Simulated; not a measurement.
**CH4AlN: inputs that go wrong**

Aim: try 3 inputs for CH4AlN as typed, read how each ends, and find what has to change.

The runs use an electronic-structure code, Gaussian basis; the settings change from run to run.

## 1. The relaxed structure

The structure was relaxed beforehand with PBE0-D4 in a triple-zeta def2 set.

SMILES `C=[N][AlH2]`, 7 atoms, charge 0, spin multiplicity 1.

Atoms are counted from 1 here; the program's logs count them from 0.

Bond lengths: C1–N2 1.242 Å, C1–H4 1.101 Å, C1–H5 1.101 Å, N2–Al3 1.748 Å, Al3–H6 1.580 Å, Al3–H7 1.580 Å. Angles: N2–C1–H4 122.5°, N2–C1–H5 122.5°, H4–C1–H5 115.0°, C1–N2–Al3 179.9°, N2–Al3–H6 117.2°, N2–Al3–H7 117.2°, H6–Al3–H7 125.6°.

Coordinates:

```xyz
7
CH4AlN
C    -1.2260   -0.1931   -0.8316
N    -0.2013   -0.0418   -0.1459
Al    1.2415    0.1731    0.8176
H    -2.0364   -0.8795   -0.5411
H    -1.3917    0.3492   -1.7754
H     1.2102    1.3013    1.9227
H     2.4647   -0.7772    0.5079
```

## 2. Input 1

in.yaml reads:

```yaml
crystal:
  periodic: [false, false, false]
  atoms:
    - {symbol: C, position_ang: [-1.225957, -0.193116, -0.831600]}
    - {symbol: N, position_ang: [-0.201265, -0.041769, -0.145874]}
    - {symbol: Al, position_ang: [1.241518, 0.173073, 0.817604]}
    - {symbol: H, position_ang: [-2.036361, -0.879542, -0.541079]}
    - {symbol: H, position_ang: [-1.391737, 0.349167, -1.775412]}
    - {symbol: H, position_ang: [1.210180, 1.301304, 1.922718]}
    - {symbol: H, position_ang: [2.464722, -0.777217, 0.507942]}
basis:
  gaussian: {orbitals: aug-cc-pVDZ}
total_charge: -1
magnetization: {spin_polarized: true, initial_magnetization: 1}
hamiltonian: {xc: {name: wB97}}
scf: {max_iter: 3}
```

Command:

```console
$ dft run in.yaml --threads 2 --pin off --events-out ev --progress --plain --max-ram 4352MiB
```

The log of the run:

```text
Error: invalid value for `basis.gaussian`: such a run doesn't read scf.max_iter; remove what it names
```

Wall time 0.05 s (2 threads of Arm Neoverse V1, shared host).

Diagnosis: Refused before any calculation. The input holds a key that doesn't belong there. It also asks for charge -1 and multiplicity 2, another species or state than the molecule above. To mend it, remove the key, or spell it as the input reference has it, and set charge and spin to those of the species named.

## 3. Input 2

in.yaml reads:

```yaml
crystal:
  periodic: [false, false, false]
  atoms:
    - {symbol: C, position_ang: [-1.225957, -0.193116, -0.831600]}
    - {symbol: N, position_ang: [-0.201265, -0.041769, -0.145874]}
    - {symbol: Al, position_ang: [1.241518, 0.173073, 0.817604]}
    - {symbol: H, position_ang: [-2.036361, -0.879542, -0.541079]}
    - {symbol: H, position_ang: [-1.391737, 0.349167, -1.775412]}
    - {symbol: H, position_ang: [1.210180, 1.301304, 1.922718]}
    - {symbol: Xx, position_ang: [2.464722, -0.777217, 0.507942]}
basis:
  gaussian: {orbitals: x2c-TZVPPall}
hamiltonian: {xc: {name: PBEsol}}
output: {forces: true}
```

Same command.

The log of the run:

```text
Error: YAML parse error: error: line 10 column 16: `Xx` is not an element symbol (H … Og, case-exact)
  --> <input>:10:16
   |
 8 |     - {symbol: H, position_ang: [-1.391737, 0.349167, -1.775412]}
 9 |     - {symbol: H, position_ang: [1.210180, 1.301304, 1.922718]}
10 |     - {symbol: Xx, position_ang: [2.464722, -0.777217, 0.507942]}
   |                ^ `Xx` is not an element symbol (H … Og, case-exact)
11 | basis:
12 |   gaussian: {orbitals: x2c-TZVPPall}
   |
```

Wall time 0.05 s (2 threads of Arm Neoverse V1, shared host).

Diagnosis: Refused before any calculation. An element symbol is wrong. Cure: correct the symbol.

## 4. Input 3

in.yaml reads:

```yaml
crystal:
  periodic: [false, false, false]
  atoms:
    - {symbol: C, position_ang: [-0.858170, -0.135181, -0.582120]}
    - {symbol: N, position_ang: [-0.120759, -0.029238, -0.102111]}
    - {symbol: Al, position_ang: [0.869062, 0.121151, 0.572322]}
    - {symbol: H, position_ang: [-1.425452, -0.615680, -0.324648]}
    - {symbol: H, position_ang: [-0.974216, 0.244417, -1.242788]}
    - {symbol: H, position_ang: [0.847126, 0.780783, 1.345903]}
    - {symbol: H, position_ang: [1.725305, -0.544052, 0.304765]}
basis:
  gaussian: {orbitals: def2-mTZVP}
hamiltonian: {xc: {name: PBE0}}
```

The command is unchanged.

The log of the run:

```text
Functional definition: PBE0
  name "PBE0"
  cite "Adamo & Barone, J. Chem. Phys. 110, 6158 (1999) doi:10.1063/1.478522"
  cite "Perdew, Burke & Ernzerhof, Phys. Rev. Lett. 77, 3865 (1996) doi:10.1103/PhysRevLett.77.3865"
  parent pbe
  parameter a = 0.25
  parameter kappa = 0.804
  parameter beta = 0.06672455060314922
  exchange = (1 - a)*pbe_x(kappa = kappa, mu = beta*pi^2/3) + a*exact_x
  correlation = pbe_c(beta = beta)
749 factors; their error is unknown
mean field evaluation 1: about -9126.9844 eV, gradient 9.9e1 eV
mean field evaluation 2: about -9097.5791 eV, gradient 1.4e2 eV
mean field evaluation 4: about -9143.9678 eV, gradient 7.4e0 eV
mean field evaluation 8: about -9144.0606 eV, gradient 2.3e-1 eV
mean field evaluation 16: about -9144.1041 eV, gradient 5.2e-5 eV
mean field -9144.10406462 eV, -336.0396262786 hartree, gradient 5.2e-5 eV, S^2 0.000000; 0 other end points of the search recorded, 0 dependent functions left out
reference -9144.10409652 eV, -336.0396274509 hartree; 15, 15 occupied and 57, 57 virtual orbitals, 749 factors
Total energy: -9144.10409652 eV, -336.0396274509 hartree
```

Run time: 0.85 s. Hardware: 2 threads of Arm Neoverse V1, shared host.

Diagnosis: It ended without an error, which proves nothing about the input. The geometry is squeezed well below its size. The shortest distance is 0.77 Å (C1–H5), against 1.10 Å in the relaxed molecule. Its energy is no property of the relaxed molecule. To mend it, use the relaxed coordinates.

## 5. How the tries ended

```csv
input,level,ended,cause,time
1,wB97/aug-cc-pVDZ,refused,the input holds a key that doesn't belong there,0.05 s
2,PBEsol/x2c-TZVPPall,refused,an element symbol is wrong,0.05 s
3,PBE0/def2-mTZVP,converged,the geometry is squeezed well below its size,0.85 s
```

2 refused, 1 converged. A refusal costs next to no computing time. The dangerous case is the input that converges on a wrong geometry, charge, spin, basis or grid: often only a look at the input shows it.
